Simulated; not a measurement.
# ZrRu, first-principles data

ZrRu:
```cif
data_RuZr
_chemical_formula_sum 'Ru1 Zr1'
_space_group_name_H-M_alt 'P 1'
_space_group_IT_number 1
_cell_length_a 3.23245
_cell_length_b 3.23245
_cell_length_c 3.23245
_cell_angle_alpha 90.000
_cell_angle_beta 90.000
_cell_angle_gamma 90.000
loop_
_space_group_symop_operation_xyz
  'x, y, z'
loop_
_atom_site_label
_atom_site_type_symbol
_atom_site_fract_x
_atom_site_fract_y
_atom_site_fract_z
_atom_site_occupancy
Ru1 Ru 0.00000 0.00000 0.00000 1
Zr1 Zr 0.50000 0.50000 0.50000 1
```

Space group Pm-3m (No. 221), CsCl type; conventional cell a = b = c = 3.2325 Å, α = β = γ = 90.00°.

Method: the unnamed program at the PBEsol level (PAW). Structure relaxed to zero pressure with the same functional. Other levels are named where they apply.

### Cell and energy

* **Volume per atom**: 16.89 Å³
* **Density**: 9.45 g/cm³
* **Formation energy from the elements (no fitted shifts)**: -0.63 eV/atom

### Electronic structure

* **Electronic character**: metallic (no gap)
* **Density of states at the Fermi level**: 0.25 states/eV per atom (mean over ±0.08 eV)
* **Gap with spin–orbit coupling**: none (metallic)

### Mechanics

- Bulk modulus (Birch–Murnaghan fit) = 200 GPa
- Pressure derivative B′ = 4.1
- Elastic constants (relaxed ions, GPa) = C11 = 351, C12 = 122, C44 = 67.7
- Mechanical stability = stable (all eigenvalues of C positive)
- Hill bulk and shear moduli = 198 and 83.7 GPa
- Young's modulus = 220 GPa
- Poisson's ratio = 0.31
- Debye temperature from the elastic constants = 386 K

### Charges

- Bader charges: Ru -1.38, Zr +1.38 e

Measured values beside these (the calculation is for a static lattice, so differences also hold thermal and zero-point effects unless the basis says static lattice):

| quantity | measured | PBEsol | basis and source |
|---|---|---|---|
| ΔH_f (eV/atom) | -0.71 | -0.63 | room temperature; 298 K; as given in Amanda Wang, Ryan Kingsbury, Matthew McDermott et al., Scientific Reports (2021), doi:10.1038/s41598-021-94550-5 |

The workflow started from an entry of the Crystallography Open Database (COD). Its standing as an ambient phase is unchecked. Symmetry was held in the PBEsol relaxation; whether a distortion lowers the energy is not shown. No spin polarisation was allowed. As this level gives no gap, shear constants depend on the k-mesh and smearing (Fermi–Dirac, 0.1 eV here). The references are the lowest solids computed at this level, not always the standard phases. Spin–orbit coupling is left out wherever it is not named.

Potentials: the later of the program's two PAW sets.
